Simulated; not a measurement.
# CHCl₂FO: a spread of methods and bases

How do the results and run time of CHCl₂FO respond when the settings are drawn wide?

Computed with an electronic-structure code, Gaussian basis. Level: the settings change from run to run.

### 1 The molecule

The geometry comes from an earlier relaxation with PBE0-D4 in a triple-zeta def2 set; it is a stationary point.

SMILES `OC(F)(Cl)Cl`, 6 atoms, charge 0, spin multiplicity 1.

Atoms are counted from 1 here; the program's logs count them from 0.

Bond lengths: O1–C2 1.343 Å, O1–H6 0.964 Å, C2–F3 1.325 Å, C2–Cl4 1.790 Å, C2–Cl5 1.790 Å. Angles: C2–O1–H6 109.5°, O1–C2–F3 107.2°, O1–C2–Cl4 112.2°, O1–C2–Cl5 112.2°, F3–C2–Cl4 108.4°, F3–C2–Cl5 108.4°, Cl4–C2–Cl5 108.3°.

### 2 PBE-QIDH/aug-cc-pVTZ

This run has a point charge of 2.00 e beside it, high accuracy.

Input file in.yaml:

```yaml
crystal:
  periodic: [false, false, false]
  atoms:
    - {symbol: O, position_ang: [0.210114, -0.187325, 1.111330]}
    - {symbol: C, position_ang: [-0.256319, 0.055786, -0.123902]}
    - {symbol: F, position_ang: [-1.554303, 0.299777, -0.011552]}
    - {symbol: Cl, position_ang: [-0.036853, -1.344082, -1.217139]}
    - {symbol: Cl, position_ang: [0.524120, 1.481621, -0.872812]}
    - {symbol: H, position_ang: [1.155341, -0.369677, 1.067875]}
basis:
  gaussian: {orbitals: aug-cc-pVTZ, point_charges: [{charge: 2.00, position_ang: [4.964, -0.423, -0.102]}]}
hamiltonian: {xc: {name: PBE-QIDH}}
accuracy: high
```

Run with:

```bash
$ dft run in.yaml --threads 2 --pin off --events-out ev --progress --plain --max-ram 4352MiB
```

The log of the run:

```text
Functional definition: PBE-QIDH
  name "PBE-QIDH"
  cite "Brémond, Sancho-García, Pérez-Jiménez & Adamo, J. Chem. Phys. 141, 031101 (2014) doi:10.1063/1.4890314"
  cite "Perdew, Burke & Ernzerhof, Phys. Rev. Lett. 77, 3865 (1996) doi:10.1103/PhysRevLett.77.3865"
  parameter a = 3^(-1/3)
  parameter c = 1/3
  exchange = (1 - a)*pbe_x + a*exact_x
  correlation = (1 - c)*pbe_c + c*(mp2_os + mp2_ss)
4032 factors; integrals over basis functions are off by at most 3.6e-9 eV
mean field evaluation 1: about -30832.4990 eV, gradient 4.2e1 eV
mean field evaluation 2: about -30832.6652 eV, gradient 4.2e1 eV
mean field evaluation 4: about -30835.6940 eV, gradient 2.7e0 eV
mean field evaluation 8: about -30835.7210 eV, gradient 1.1e-1 eV
mean field evaluation 16: about -30835.7210 eV, gradient 3.5e-5 eV
mean field -30835.72104953 eV, -1133.1918473680 hartree, gradient 7.4e-8 eV, S^2 0.000000; 0 other end points of the search recorded, 0 dependent functions left out
13 core orbitals not correlated: weight in the atoms' cores, before any rotation towards them, 1.000 or more for the frozen orbitals, at most 0.000 for the correlated occupied ones
reference -30835.72105153 eV, -1133.1918474413 hartree; 16, 16 occupied and 232, 232 virtual orbitals, 4032 factors
second order -32.27307602 eV of doubles, -0.00000000 eV of singles
Total energy: -30846.47874354 eV, -1133.5871853307 hartree
```

It took 48 s on 2 threads of Intel Xeon at 2.70GHz, shared host; peak memory 2 GiB.

### 3 B97/def2-SVPD

Set apart from the defaults: charge +1, multiplicity 2, high accuracy.

Changes to in.yaml since step 2:

```diff
@@ -10,4 +10,7 @@
 basis:
-  gaussian: {orbitals: aug-cc-pVTZ, point_charges: [{charge: 2.00, position_ang: [4.964, -0.423, -0.102]}]}
-hamiltonian: {xc: {name: PBE-QIDH}}
+  gaussian: {orbitals: def2-SVPD}
+total_charge: 1
+magnetization: {spin_polarized: true, initial_magnetization: 1}
+hamiltonian: {xc: {name: B97}}
 accuracy: high
+output: {forces: true}
```

Launched as before.

The log of the run, cut to the lines that bear on the results:

```text
Functional definition: B97
  name "B97"
  cite "Becke, J. Chem. Phys. 107, 8554 (1997) doi:10.1063/1.475007"
[...]
      + integral(e_c_pw_opposite_spin*poly(b97_u_opposite, cos0, cos1, cos2))
2504 factors; integrals over basis functions are off by at most 4.1e-9 eV
[...]
mean field -30834.20441942 eV, -1133.1361122393 hartree, gradient 5.0e-8 eV, S^2 0.753463; 7 other end points of the search recorded, 0 dependent functions left out
[...]
reference -30834.20442178 eV, -1133.1361123262 hartree; 29, 28 occupied and 99, 100 virtual orbitals, 2504 factors
Total energy: -30834.20442178 eV, -1133.1361123262 hartree
Atom 0 at     0.210114    -0.187325     1.111330 Å, force    -0.083892     0.106781    -0.739896 eV/Å
Atom 1 at    -0.256319     0.055786    -0.123902 Å, force    -1.833677     0.167530     1.612626 eV/Å
Atom 2 at    -1.554303     0.299777    -0.011552 Å, force     0.540734    -0.069840    -0.307859 eV/Å
Atom 3 at    -0.036853    -1.344082    -1.217139 Å, force     0.339651    -0.006474    -0.496796 eV/Å
Atom 4 at     0.524120     1.481621    -0.872812 Å, force     0.339501    -0.007230    -0.496939 eV/Å
Atom 5 at     1.155341    -0.369677     1.067875 Å, force     0.697684    -0.190767     0.428865 eV/Å
Dipole moment:     0.593037    -0.107930    -0.080420 e Å
```

Wall time 81 s (2 threads of Intel Xeon at 2.70GHz, shared host); peak memory 1.2 GiB.

Largest force 2.448 eV/Å, ⟨S²⟩ 0.753.

### 4 wB97X-V/aug-cc-pVTZ

This run has multiplicity 3, atoms shaken by 0.15 Å.

Input file in.yaml:

```yaml
crystal:
  periodic: [false, false, false]
  atoms:
    - {symbol: O, position_ang: [0.122661, -0.038856, 1.107816]}
    - {symbol: C, position_ang: [-0.314372, 0.066600, 0.067081]}
    - {symbol: F, position_ang: [-1.498288, 0.402390, -0.005089]}
    - {symbol: Cl, position_ang: [-0.181870, -1.205331, -1.035756]}
    - {symbol: Cl, position_ang: [0.351102, 1.655017, -1.014268]}
    - {symbol: H, position_ang: [1.246888, -0.677218, 0.859826]}
basis:
  gaussian: {orbitals: aug-cc-pVTZ}
magnetization: {spin_polarized: true, initial_magnetization: 2}
hamiltonian: {xc: {name: wB97X-V}}
output: {forces: true}
```

Launched as before.

The log of the run, cut to the lines that bear on the results:

```text
Functional definition: wB97X-V
  name "wB97X-V"
  cite "Mardirossian & Head-Gordon, Phys. Chem. Chem. Phys. 16, 9904 (2014) doi:10.1039/C3CP54374A"
  cite "Becke, J. Chem. Phys. 107, 8554 (1997) doi:10.1063/1.475007"
  cite "Vydrov & Van Voorhis, J. Chem. Phys. 133, 244103 (2010) doi:10.1063/1.3521275"
[...]
      + integral(e_c_pw_opposite_spin*poly(b97_u_opposite, cos0, cos1)) + vv10(b, c)
1392 factors; their error is unknown
323 factors; integrals over basis functions are off by at most 2.3e-5 eV
[...]
mean field -30852.09616694 eV, -1133.7936218333 hartree, gradient 4.5e-6 eV, S^2 2.009049; 6 other end points of the search recorded, 0 dependent functions left out
[...]
reference -30852.09616730 eV, -1133.7936218465 hartree; 30, 28 occupied and 231, 233 virtual orbitals, 1392 factors
Total energy: -30852.09616730 eV, -1133.7936218465 hartree
Atom 0 at     0.122661    -0.038856     1.107816 Å, force     4.069372     0.225808     8.185334 eV/Å
Atom 1 at    -0.314372     0.066600     0.067081 Å, force    -1.944211    -1.543344    -3.029922 eV/Å
Atom 2 at    -1.498288     0.402390    -0.005089 Å, force    -7.100210     2.873977    -0.469611 eV/Å
Atom 3 at    -0.181870    -1.205331    -1.035756 Å, force     1.524631    -2.107416    -3.318900 eV/Å
Atom 4 at     0.351102     1.655017    -1.014268 Å, force     1.477290     1.284632    -1.644888 eV/Å
Atom 5 at     1.246888    -0.677218     0.859826 Å, force     1.973127    -0.733658     0.277987 eV/Å
Dipole moment:    -0.296848     0.354314    -0.393621 e Å
```

It took 2.2 min on 2 threads of Intel Xeon at 2.70GHz, shared host; peak memory 1.7 GiB.

Largest force 9.144 eV/Å, dipole 2.92 D, ⟨S²⟩ 2.009.

### 5 PBEsol/aug-pcseg-2

Options: atoms shaken by 0.08 Å, a point charge of -1.00 e beside it, D4 dispersion, high accuracy, the search for lower states set to off.

Input file in.yaml:

```yaml
crystal:
  periodic: [false, false, false]
  atoms:
    - {symbol: O, position_ang: [0.170148, -0.208506, 1.167687]}
    - {symbol: C, position_ang: [-0.200956, 0.170755, 0.009228]}
    - {symbol: F, position_ang: [-1.569477, 0.317117, 0.138665]}
    - {symbol: Cl, position_ang: [-0.074091, -1.304190, -1.137330]}
    - {symbol: Cl, position_ang: [0.438837, 1.484424, -0.907530]}
    - {symbol: H, position_ang: [1.070375, -0.326438, 1.042340]}
basis:
  gaussian: {orbitals: aug-pcseg-2, point_charges: [{charge: -1.00, position_ang: [5.152, -0.490, 0.133]}]}
hamiltonian: {xc: {name: PBEsol}, dispersion: d4}
accuracy: high
scf: {lower_state_search: off}
output: {forces: true}
```

The command is unchanged.

The log of the run, cut to the lines that bear on the results:

```text
Functional definition: PBEsol
  name "PBEsol"
  cite "Perdew et al., Phys. Rev. Lett. 100, 136406 (2008) doi:10.1103/PhysRevLett.100.136406"
  cite "Perdew, Burke & Ernzerhof, Phys. Rev. Lett. 77, 3865 (1996) doi:10.1103/PhysRevLett.77.3865"
  parent pbesol
[...]
4103 factors; integrals over basis functions are off by at most 3.8e-9 eV
[...]
mean field -30794.08785982 eV, -1131.6618558658 hartree, gradient 3.8e-8 eV, S^2 0.000000; 0 other end points of the search recorded, 0 dependent functions left out
[...]
reference -30794.08786531 eV, -1131.6618560678 hartree; 29, 29 occupied and 232, 232 virtual orbitals, 4103 factors
Total energy: -30794.13431366 eV, -1131.6635630131 hartree
Atom 0 at     0.170148    -0.208506     1.167687 Å, force    -0.928365     0.912317     2.464200 eV/Å
Atom 1 at    -0.200956     0.170755     0.009228 Å, force    -4.018812    -1.579401    -2.907035 eV/Å
Atom 2 at    -1.569477     0.317117     0.138665 Å, force     0.172678     0.713272    -0.279228 eV/Å
Atom 3 at    -0.074091    -1.304190    -1.137330 Å, force     0.164889    -0.108629    -0.243153 eV/Å
Atom 4 at     0.438837     1.484424    -0.907530 Å, force     0.590830     0.922819     0.344806 eV/Å
Atom 5 at     1.070375    -0.326438     1.042340 Å, force     4.174117    -0.883010     0.563039 eV/Å
Dipole moment:     0.646821     0.111774     0.212288 e Å
Checks for a lower state left out: stability, starts, cluster_reference, orbital_swaps, neighbouring_geometries, increment
```

Wall time 33 s (2 threads of Intel Xeon at 2.70GHz, shared host); peak memory 1.4 GiB.

Largest force 5.205 eV/Å, dipole 3.31 D.

### 6 rPW86-PBE/6-31G*

Options: D3(BJ) with three-body dispersion, high accuracy.

Input file in.yaml:

```yaml
crystal:
  periodic: [false, false, false]
  atoms:
    - {symbol: O, position_ang: [0.210114, -0.187325, 1.111330]}
    - {symbol: C, position_ang: [-0.256319, 0.055786, -0.123902]}
    - {symbol: F, position_ang: [-1.554303, 0.299777, -0.011552]}
    - {symbol: Cl, position_ang: [-0.036853, -1.344082, -1.217139]}
    - {symbol: Cl, position_ang: [0.524120, 1.481621, -0.872812]}
    - {symbol: H, position_ang: [1.155341, -0.369677, 1.067875]}
basis:
  gaussian: {orbitals: "6-31G*"}
hamiltonian: {xc: {name: rPW86-PBE}, dispersion: d3bjatm}
accuracy: high
```

Same command.

The log of the run:

```text
Functional definition: rPW86-PBE
  name "rPW86-PBE"
  cite "Murray, Lee & Langreth, J. Chem. Theory Comput. 5, 2754 (2009) doi:10.1021/ct900365q"
  cite "Perdew, Burke & Ernzerhof, Phys. Rev. Lett. 77, 3865 (1996) doi:10.1103/PhysRevLett.77.3865"
  parent pbe
  exchange = rpw86_x
  correlation = pbe_c
1813 factors; integrals over basis functions are off by at most 3.5e-9 eV
mean field evaluation 1: about -30887.6868 eV, gradient 5.0e1 eV
mean field evaluation 2: about -30872.8417 eV, gradient 1.0e2 eV
mean field evaluation 4: about -30891.5590 eV, gradient 3.8e0 eV
mean field evaluation 8: about -30891.5748 eV, gradient 3.7e-1 eV
mean field evaluation 16: about -30891.5751 eV, gradient 8.4e-6 eV
mean field -30891.57510746 eV, -1135.2444461376 hartree, gradient 5.7e-8 eV, S^2 0.000000; 0 other end points of the search recorded, 0 dependent functions left out
reference -30891.57511638 eV, -1135.2444464652 hartree; 29, 29 occupied and 56, 56 virtual orbitals, 1813 factors
Total energy: -30891.71411573 eV, -1135.2495545973 hartree
```

Wall time 7 s (2 threads of Intel Xeon at 2.70GHz, shared host); peak memory 0.32 GiB.

### 7 LC-wPBE/aug-cc-pVTZ

Set apart from the defaults: atoms shaken by 0.15 Å.

Input file in.yaml:

```yaml
crystal:
  periodic: [false, false, false]
  atoms:
    - {symbol: O, position_ang: [0.140351, -0.234267, 0.922429]}
    - {symbol: C, position_ang: [-0.242693, 0.123104, -0.376686]}
    - {symbol: F, position_ang: [-1.431923, 0.477269, 0.230783]}
    - {symbol: Cl, position_ang: [-0.190360, -1.256090, -1.047610]}
    - {symbol: Cl, position_ang: [0.388864, 1.529136, -0.827380]}
    - {symbol: H, position_ang: [1.193301, -0.294954, 0.852488]}
basis:
  gaussian: {orbitals: aug-cc-pVTZ}
hamiltonian: {xc: {name: LC-wPBE}}
```

The command is unchanged.

The log of the run, cut to the lines that bear on the results:

```text
Functional definition: LC-wPBE
  name "LC-wPBE"
  cite "Vydrov & Scuseria, J. Chem. Phys. 125, 234109 (2006) doi:10.1063/1.2409292"
  cite "Heyd & Scuseria, J. Chem. Phys. 120, 7274 (2004) doi:10.1063/1.1668634"
  cite "Ernzerhof & Perdew, J. Chem. Phys. 109, 3313 (1998) doi:10.1063/1.476928"
  cite "Perdew, Burke & Ernzerhof, Phys. Rev. Lett. 77, 3865 (1996) doi:10.1103/PhysRevLett.77.3865"
  parent pbe
[...]
1374 factors; their error is unknown
485 factors; integrals over basis functions are off by at most 3.0e-5 eV
[...]
mean field -30852.51468378 eV, -1133.8090020432 hartree, gradient 2.9e-5 eV, S^2 0.000000; 0 other end points of the search recorded, 0 dependent functions left out
reference -30852.51468378 eV, -1133.8090020435 hartree; 29, 29 occupied and 232, 232 virtual orbitals, 1374 factors
Total energy: -30852.51468378 eV, -1133.8090020435 hartree
```

It took 8 s on 2 threads of Intel Xeon at 2.70GHz, shared host; peak memory 0.62 GiB.

### 8 HSE06/6-31G

Input file in.yaml:

```yaml
crystal:
  periodic: [false, false, false]
  atoms:
    - {symbol: O, position_ang: [0.210114, -0.187325, 1.111330]}
    - {symbol: C, position_ang: [-0.256319, 0.055786, -0.123902]}
    - {symbol: F, position_ang: [-1.554303, 0.299777, -0.011552]}
    - {symbol: Cl, position_ang: [-0.036853, -1.344082, -1.217139]}
    - {symbol: Cl, position_ang: [0.524120, 1.481621, -0.872812]}
    - {symbol: H, position_ang: [1.155341, -0.369677, 1.067875]}
basis:
  gaussian: {orbitals: 6-31G}
hamiltonian: {xc: {name: HSE06}}
output: {forces: true}
```

Launched as before.

The log of the run, cut to the lines that bear on the results:

```text
Functional definition: HSE06
  name "HSE06"
  cite "Heyd, Scuseria & Ernzerhof, J. Chem. Phys. 118, 8207 (2003) doi:10.1063/1.1564060"
  cite "Krukau, Vydrov, Izmaylov & Scuseria, J. Chem. Phys. 125, 224106 (2006) doi:10.1063/1.2404663"
  cite "Heyd & Scuseria, J. Chem. Phys. 120, 7274 (2004) doi:10.1063/1.1668634"
  cite "Ernzerhof & Perdew, J. Chem. Phys. 109, 3313 (1998) doi:10.1063/1.476928"
  cite "Perdew, Burke & Ernzerhof, Phys. Rev. Lett. 77, 3865 (1996) doi:10.1103/PhysRevLett.77.3865"
  parent pbe
[...]
  # The whole range is PBE's own exchange, as in plane waves. The composition of these papers is wPBEh.
[...]
589 factors; integrals over basis functions are off by at most 2.7e-4 eV
71 factors; integrals over basis functions are off by at most 2.4e-7 eV
[...]
mean field -30843.19866765 eV, -1133.4666447652 hartree, gradient 7.8e-6 eV, S^2 0.000000; 0 other end points of the search recorded, 0 dependent functions left out
[...]
reference -30843.19868805 eV, -1133.4666455149 hartree; 29, 29 occupied and 26, 26 virtual orbitals, 589 factors
Total energy: -30843.19868805 eV, -1133.4666455149 hartree
Atom 0 at     0.210114    -0.187325     1.111330 Å, force     0.239309    -0.142819     0.781771 eV/Å
Atom 1 at    -0.256319     0.055786    -0.123902 Å, force     0.438980    -0.114005     0.220490 eV/Å
Atom 2 at    -1.554303     0.299777    -0.011552 Å, force    -2.232214     0.422712     0.167668 eV/Å
Atom 3 at    -0.036853    -1.344082    -1.217139 Å, force     0.171453    -1.385779    -0.995397 eV/Å
Atom 4 at     0.524120     1.481621    -0.872812 Å, force     0.726229     1.408709    -0.654944 eV/Å
Atom 5 at     1.155341    -0.369677     1.067875 Å, force     0.656244    -0.188817     0.480412 eV/Å
Dipole moment:     0.470770    -0.105712     0.100559 e Å
```

Run time: 1.9 s. Hardware: 2 threads of Intel Xeon at 2.70GHz, shared host.

Largest force 2.278 eV/Å, dipole 2.37 D.

### 9 revPBE/6-31G

Set apart from the defaults: a grid of angular degree 11.

Changes to in.yaml since step 8:

```diff
@@ -10,4 +10,4 @@
 basis:
-  gaussian: {orbitals: 6-31G}
-hamiltonian: {xc: {name: HSE06}}
+  gaussian: {orbitals: 6-31G, final_grid: {core_spheres: 5, valence_spheres: 4, degree: 11}}
+hamiltonian: {xc: {name: revPBE}}
 output: {forces: true}
```

Launched as before.

The log of the run, cut to the lines that bear on the results:

```text
Functional definition: revPBE
  name "revPBE"
  cite "Zhang & Yang, Phys. Rev. Lett. 80, 890 (1998) doi:10.1103/PhysRevLett.80.890"
  cite "Perdew, Burke & Ernzerhof, Phys. Rev. Lett. 77, 3865 (1996) doi:10.1103/PhysRevLett.77.3865"
[...]
589 factors; integrals over basis functions are off by at most 2.7e-4 eV
[...]
mean field -30851.66037714 eV, -1133.7776068532 hartree, gradient 5.4e-5 eV, S^2 0.000000; 0 other end points of the search recorded, 0 dependent functions left out
[...]
reference -30851.66043700 eV, -1133.7776090532 hartree; 29, 29 occupied and 26, 26 virtual orbitals, 589 factors
Total energy: -30851.66043700 eV, -1133.7776090532 hartree
Atom 0 at     0.210114    -0.187325     1.111330 Å, force    -0.291743    -0.120476     1.463485 eV/Å
Atom 1 at    -0.256319     0.055786    -0.123902 Å, force     0.897479    -0.216835     0.317512 eV/Å
Atom 2 at    -1.554303     0.299777    -0.011552 Å, force    -3.253002     0.607916     0.310830 eV/Å
Atom 3 at    -0.036853    -1.344082    -1.217139 Å, force     0.252807    -1.962319    -1.539033 eV/Å
Atom 4 at     0.524120     1.481621    -0.872812 Å, force     1.043580     2.020928    -1.053729 eV/Å
Atom 5 at     1.155341    -0.369677     1.067875 Å, force     1.350879    -0.329215     0.500935 eV/Å
Dipole moment:     0.426866    -0.101605     0.138385 e Å
```

Run time: 0.86 s. Hardware: 2 threads of Intel Xeon at 2.70GHz, shared host.

Largest force 3.324 eV/Å, dipole 2.21 D.

### 10 The runs in one table

| level | charge | multiplicity | geometry | functions | energy (eV) | time |
| --- | --- | --- | --- | --- | --- | --- |
| PBE-QIDH/aug-cc-pVTZ | 0 | 1 | relaxed, point charge | 261 | -30846.479 | 48 s |
| B97/def2-SVPD | 1 | 2 | relaxed | 128 | -30834.204 | 81 s |
| wB97X-V/aug-cc-pVTZ | 0 | 3 | shaken | 261 | -30852.096 | 2.2 min |
| PBEsol/aug-pcseg-2 | 0 | 1 | shaken, point charge | 261 | -30794.134 | 33 s |
| rPW86-PBE/6-31G* | 0 | 1 | relaxed | 85 | -30891.714 | 7 s |
| LC-wPBE/aug-cc-pVTZ | 0 | 1 | shaken | 261 | -30852.515 | 8 s |
| HSE06/6-31G | 0 | 1 | relaxed | 55 | -30843.199 | 1.9 s |
| revPBE/6-31G | 0 | 1 | relaxed | 55 | -30851.660 | 0.86 s |

### 11 Results

| quantity | value |
| --- | --- |
| runs | 8 |
| quickest | revPBE/6-31G, 0.86 s |
| slowest | wB97X-V/aug-cc-pVTZ, 2.2 min |
| spread of total energies, same state and geometry | 48.5 eV |
| dipole, same state and geometry | 2.21 to 2.37 D |

In words: Run time spans a factor of 157, from revPBE/6-31G to wB97X-V/aug-cc-pVTZ. The jobs differ in tasks and options as well as level. At the PBE0-D4/def2-TZVP geometry and in the same state, runs without warnings or point charges leave forces up to 3.32 eV/Å (revPBE/6-31G).
